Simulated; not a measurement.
**CH2Al (quartet): correlated methods under varied settings at scale of all distances = 0.867**

Aim: run CH2Al (quartet) at one geometry under a spread of methods and options, and see what each costs and gives.

Method: the settings change from run to run; program: unnamed code, Gaussian basis.

13 further runs of the same task are left out: 10 that didn't finish, 3 set aside as unsound or not needed.

## (1) The system

The geometry derives from a PBE0/def2-TZVP stationary point (not a proven minimum). All distances are scaled together.

4 atoms, charge 0, spin multiplicity 4.

Atoms are counted from 1 here; the program's logs count them from 0.

Bond lengths: Al1–C2 1.689 Å, C2–H3 0.943 Å, C2–H4 0.943 Å. Angles: Al1–C2–H3 122.6°, Al1–C2–H4 122.6°, H3–C2–H4 114.8°.

## (2) HF/6-31++G**

File in.yaml:

```yaml
crystal:
  periodic: [false, false, false]
  atoms:
    - {symbol: Al, position_ang: [0.000000, 0.000000, 0.602598]}
    - {symbol: C, position_ang: [0.000000, 0.000000, -1.086146]}
    - {symbol: H, position_ang: [0.000000, 0.794435, -1.594165]}
    - {symbol: H, position_ang: [0.000000, -0.794435, -1.594165]}
basis:
  gaussian: {orbitals: "6-31++G**"}
magnetization: {spin_polarized: false, initial_magnetization: 3}
hamiltonian: {xc: hf}
output: {orbitals: {seedname: orbitals}}
```

Started as:

```console
> dft run in.yaml --threads 1 --pin off --events-out ev --progress --plain --max-ram 2393MiB
```

Log:

```text
Functional definition: HF
  name "HF"
  cite "Fock, Z. Phys. 61, 126 (1930) doi:10.1007/BF01340294"
  parent pbe
  exchange = exact_x
  correlation = 0
462 factors; integrals over basis functions are off by at most 8.3e-4 eV
mean field evaluation 1: about -7637.8268 eV, gradient 2.1e1 eV
mean field evaluation 2: about -7637.8610 eV, gradient 2.1e1 eV
mean field evaluation 4: about -7639.6686 eV, gradient 2.9e0 eV
mean field evaluation 8: about -7639.7462 eV, gradient 1.7e-1 eV
mean field evaluation 16: about -7638.5969 eV, gradient 6.5e0 eV
mean field evaluation 32: about -7639.1221 eV, gradient 5.3e-1 eV
mean field -7639.74675115 eV, -280.7555146984 hartree, gradient 1.9e-5 eV, S^2 3.750000; 3 other end points of the search recorded, 0 dependent functions left out
reference -7639.74675115 eV, -280.7555146984 hartree; 12, 9 occupied and 42, 45 virtual orbitals, 462 factors
Total energy: -7639.74675115 eV, -280.7555146984 hartree
```

Wall time 0.39 s (1 thread of Intel Xeon 6975P-C, shared host).

## (3) BCCD(T) on UHF/cc-pVDZ

File in.yaml:

```yaml
crystal:
  periodic: [false, false, false]
  atoms:
    - {symbol: Al, position_ang: [0.000000, 0.000000, 0.602598]}
    - {symbol: C, position_ang: [0.000000, 0.000000, -1.086146]}
    - {symbol: H, position_ang: [0.000000, 0.794435, -1.594165]}
    - {symbol: H, position_ang: [0.000000, -0.794435, -1.594165]}
basis:
  gaussian: {orbitals: cc-pVDZ, fitting: {mean_field: def2-universal-jkfit}, point_charges: [{charge: -1.00, position_ang: [2.672, -0.548, 0.625]}]}
magnetization: {spin_polarized: true, initial_magnetization: 3}
hamiltonian: {pseudopotentials: {relativity: scalar}}
correlation: {method: bccd_t, electrons: outside_noble_gas}
accuracy: high
```

The command is unchanged.

Log, cut to the lines that bear on the results:

```text
Functional definition: HF
  name "HF"
  cite "Fock, Z. Phys. 61, 126 (1930) doi:10.1007/BF01340294"
  parent pbe
[...]
239 factors; integrals over basis functions are off by at most 1.7e-1 eV
[...]
mean field -7652.25185741 eV, -281.2150688772 hartree, gradient 2.3e-8 eV, S^2 3.755788; 3 other end points of the search recorded, 0 dependent functions left out
determinant -7652.25185741 eV, -281.2150688772 hartree, with singles and doubles -7656.62804977 eV, -281.3758909802 hartree
determinant -7650.68540490 eV, -281.1575028092 hartree, with singles and doubles -7655.00620017 eV, -281.3162891068 hartree
6 core orbitals not correlated: weight in the atoms' cores, before any rotation towards them, 1.000 or more for the frozen orbitals, at most 0.000 for the correlated occupied ones
reference -7652.25185741 eV, -281.2150688772 hartree; 6, 3 occupied and 30, 33 virtual orbitals, 239 factors
second order -3.74033217 eV of doubles, -0.00000000 eV of singles
cycle   1  -4.37218640 eV  change    4.0e-3 eV  update   3.7e-3
[...]
cycle  22  -4.37192144 eV  change   8.7e-11 eV  update  8.0e-10
perturbative correction -0.10366586 eV, -0.0038096500 hartree
Total energy: -7656.72744471 eV, -281.3795436767 hartree
Relativity: scalar
```

It took 0.84 s on 1 thread of Intel Xeon 6975P-C, shared host.

From the report: ⟨S²⟩ of the determinant 3.756 (pure quartet: 3.75); correlation -4.4756 eV; largest double amplitude 0.03.

## (4) HF/6-31G

File in.yaml:

```yaml
crystal:
  periodic: [false, false, false]
  atoms:
    - {symbol: Al, position_ang: [0.000000, 0.000000, 0.602598]}
    - {symbol: C, position_ang: [0.000000, 0.000000, -1.086146]}
    - {symbol: H, position_ang: [0.000000, 0.794435, -1.594165]}
    - {symbol: H, position_ang: [0.000000, -0.794435, -1.594165]}
basis:
  gaussian: {orbitals: 6-31G}
magnetization: {spin_polarized: false, initial_magnetization: 3}
hamiltonian: {xc: hf}
scf: {lower_state_search: off}
output: {forces: true, orbitals: {seedname: orbitals}}
```

Launched as before.

Log, cut to the lines that bear on the results:

```text
Functional definition: HF
  name "HF"
  cite "Fock, Z. Phys. 61, 126 (1930) doi:10.1007/BF01340294"
  parent pbe
[...]
329 factors; integrals over basis functions are off by at most 2.5e-4 eV
[...]
mean field -7638.91585665 eV, -280.7249798889 hartree, gradient 4.2e-6 eV, S^2 3.750000; 0 other end points of the search recorded, 0 dependent functions left out
[...]
reference -7638.91585665 eV, -280.7249798889 hartree; 12, 9 occupied and 14, 17 virtual orbitals, 329 factors
Total energy: -7638.91585665 eV, -280.7249798889 hartree
Atom 0 at     0.000000     0.000000     0.602598 Å, force    -0.000000    -0.000000     8.014052 eV/Å
Atom 1 at     0.000000     0.000000    -1.086146 Å, force     0.000000     0.000000     0.607235 eV/Å
Atom 2 at     0.000000     0.794435    -1.594165 Å, force    -0.000000     6.313880    -4.310643 eV/Å
Atom 3 at     0.000000    -0.794435    -1.594165 Å, force     0.000000    -6.313880    -4.310643 eV/Å
Dipole moment:     0.000000     0.000000    -0.139413 e Å
Checks for a lower state left out: stability, starts, cluster_reference, orbital_swaps, neighbouring_geometries, increment
```

Wall time 0.18 s (1 thread of Intel Xeon 6975P-C, shared host).

## (5) BCCD(T)/STO-3G

Edit in.yaml of step 4 so:

```diff
@@ -8,6 +8,5 @@
 basis:
-  gaussian: {orbitals: 6-31G}
+  gaussian: {orbitals: STO-3G, fitting: {mean_field: def2-universal-jkfit}}
 magnetization: {spin_polarized: false, initial_magnetization: 3}
-hamiltonian: {xc: hf}
-scf: {lower_state_search: off}
-output: {forces: true, orbitals: {seedname: orbitals}}
+hamiltonian: {xc: {name: B3LYP}}
+correlation: {method: bccd_t, electrons: all, diis_vectors: 1}
```

Same command.

Log, cut to the lines that bear on the results:

```text
Functional definition: B3LYP
  name "B3LYP"
  cite "Stephens, Devlin, Chabalowski & Frisch, J. Phys. Chem. 98, 11623 (1994) doi:10.1021/j100096a001"
  cite "Becke, Phys. Rev. A 38, 3098 (1988) doi:10.1103/PhysRevA.38.3098"
  cite "Lee, Yang & Parr, Phys. Rev. B 37, 785 (1988) doi:10.1103/PhysRevB.37.785"
  cite "Vosko, Wilk & Nusair, Can. J. Phys. 58, 1200 (1980) doi:10.1139/p80-159"
[...]
239 factors; integrals over basis functions are off by at most 7.0e-3 eV
[...]
mean field -7564.46577745 eV, -277.9889899423 hartree, gradient 2.1e-6 eV, S^2 3.750000; 2 other end points of the search recorded, 0 dependent functions left out
[...]
reference -7545.22689211 eV, -277.2819739465 hartree; 12, 9 occupied and 4, 7 virtual orbitals, 239 factors
second order -1.29173068 eV of doubles, -0.19129191 eV of singles
cycle   1  -1.72693675 eV  change   -2.4e-1 eV  update   3.9e-2
[...]
cycle  10  -1.86673007 eV  change    1.1e-5 eV  update   9.5e-6
perturbative correction -0.01761303 eV, -0.0006472670 hartree
Total energy: -7547.11123521 eV, -277.3512222784 hartree
```

Wall time 0.57 s (1 thread of Intel Xeon 6975P-C, shared host).

From the report: correlation -1.8843 eV; largest double amplitude 0.05.

## (6) CISD/6-31G

File in.yaml:

```yaml
crystal:
  periodic: [false, false, false]
  atoms:
    - {symbol: Al, position_ang: [0.000000, 0.000000, 0.602598]}
    - {symbol: C, position_ang: [0.000000, 0.000000, -1.086146]}
    - {symbol: H, position_ang: [0.000000, 0.794435, -1.594165]}
    - {symbol: H, position_ang: [0.000000, -0.794435, -1.594165]}
basis:
  gaussian: {orbitals: 6-31G}
magnetization: {spin_polarized: false, initial_magnetization: 3}
correlation: {active_space: {ras: {orbitals: [9, 3, 14], electrons: 21, max_holes: 2, max_particles: 2}, fixed_orbitals: true}}
accuracy: high
output: {forces: true}
```

Launched as before.

Log, cut to the lines that bear on the results:

```text
Functional definition: HF
  name "HF"
  cite "Fock, Z. Phys. 61, 126 (1930) doi:10.1007/BF01340294"
  parent pbe
[...]
603 factors; integrals over basis functions are off by at most 3.2e-9 eV
[...]
mean field -7638.91606141 eV, -280.7249874135 hartree, gradient 7.7e-8 eV, S^2 3.750000; 6 other end points of the search recorded, 0 dependent functions left out
reference -7638.91606141 eV, -280.7249874135 hartree; 12, 9 occupied and 14, 17 virtual orbitals, 603 factors
state -7641.62118286 eV, -280.8243987933 hartree
[...]
Total energy: -7641.62118286 eV, -280.8243987933 hartree
Atom 0 at     0.000000     0.000000     0.602598 Å, force    -0.000000     0.000000     8.298052 eV/Å
Atom 1 at     0.000000     0.000000    -1.086146 Å, force     0.000000    -0.000000     0.836512 eV/Å
Atom 2 at     0.000000     0.794435    -1.594165 Å, force    -0.000000     6.852461    -4.567282 eV/Å
Atom 3 at     0.000000    -0.794435    -1.594165 Å, force    -0.000000    -6.852461    -4.567282 eV/Å
Dipole moment:     0.000000    -0.000000    -0.200934 e Å
```

It took 11 s on 1 thread of Intel Xeon 6975P-C, shared host.

From the report: 54,591 determinants.

## (7) The runs in one table

Where basis and cores are those of an earlier FCI/6-31G run (-7641.6522 eV), and the state is the same kind, the miss against it is given.

| level | correlated | functions | energy (eV) | from FCI (meV) | time |
| --- | --- | --- | --- | --- | --- |
| HF/6-31++G** |  | 54 | -7639.7468 |  | 0.39 s |
| BCCD(T) on UHF/cc-pVDZ (beside a point charge, relativity set) | outside noble gas | 42 | -7656.7274 |  | 0.84 s |
| HF/6-31G |  | 26 | -7638.9159 | 2736.4 | 0.18 s |
| BCCD(T)/STO-3G (on B3LYP orbitals) | all | 16 | -7547.1112 |  | 0.57 s |
| CISD/6-31G | all | 26 | -7641.6212 |  | 11 s |

## (8) What came out

```
quantity             value
    runs                 5
quickest  HF/6-31G, 0.18 s
 slowest  CISD/6-31G, 11 s
```

**Reading.** Total energies in different bases, with other cores or another treatment of relativity can't be set against each other. CISD/6-31G took 58 times as long as HF/6-31G; the jobs differ in more than the method. Hartree-Fock, CASSCF and CASCI lack dynamic correlation by design.
